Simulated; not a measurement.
Data sheet: BaTiO$_{3}$ (DFT)

BaTiO$_{3}$:
```
BaTiO3
1.0
    3.97187     0.00000     0.00000
    0.00000     3.97187     0.00000
    0.00000     0.00000     4.11405
Ti Ba O
1 1 3
Cartesian
  1.98593   1.98593   1.86127
  0.00000   0.00000   3.84391
  1.98593   1.98593   3.68239
  1.98593   0.00000   1.69534
  0.00000   1.98593   1.69534
```

Space group P4mm (No. 99); conventional cell a = 3.9719 Å, b = 3.9719 Å, c = 4.1141 Å, α = 90.00°, β = 90.00°, γ = 90.00°.

Method: plane-wave PAW r²SCAN. The cell and atoms are relaxed at this level. Other levels are named where they apply.

Cell and energy:

```json
{
 "volume_per_atom": "12.98 Å³",
 "density": "5.97 g/cm³",
 "Formation energy from the elements (no fitted shifts)": "-3.38 eV/atom"
}
```

Electronic structure:

```json
{
 "band_gap": "2.23 eV (indirect)",
 "valence_band_maximum": "at A",
 "conduction_band_minimum": "at Γ",
 "smallest_direct_gap_on_the_standard_path": "2.70 eV",
 "electron_effective_mass": "0.46, 0.46, 8.8 mₑ (principal values)",
 "Electron effective mass with spin–orbit coupling": "0.46, 0.46, 8.7 mₑ (principal values)",
 "hole_effective_mass": "0.84, 0.84, 23 mₑ (principal values)",
 "Hole effective mass with spin–orbit coupling": "0.84, 0.84, 23 mₑ (principal values)",
 "HSE06 gap on the r²SCAN cell": "3.31 eV",
 "Gap with spin–orbit coupling": "2.23 eV"
}
```

Mechanics:

```json
{
  "Bulk modulus (Birch–Murnaghan fit)": "111 GPa",
  "Pressure derivative B′": "10.1"
}
```

Charges:

```json
{
 "bader_charges": "Ti +2.30, Ba +1.58, O -1.31 to -1.26 e"
}
```

Measured values beside these (the calculation is for a static lattice, so differences also hold thermal and zero-point effects unless the basis says static lattice):

| quantity | measured | r²SCAN | basis and source |
|---|---|---|---|
| gap (eV) | 3.26 | 2.23 (2.23 with spin–orbit coupling); HSE06 3.31 | optical gap; temperature not stated; as given in Jiangang He, Cesare Franchini, Journal of Physics Condensed Matter (2017), arXiv:1706.08159 |

The cell was relaxed with r²SCAN under the symmetry of its start. No spin polarisation was allowed. The references are the lowest solids computed at this level, not always the standard phases (solids in place of the gases). Spin–orbit coupling is left out wherever it is not named.

Potentials: the later of the program's two PAW sets.
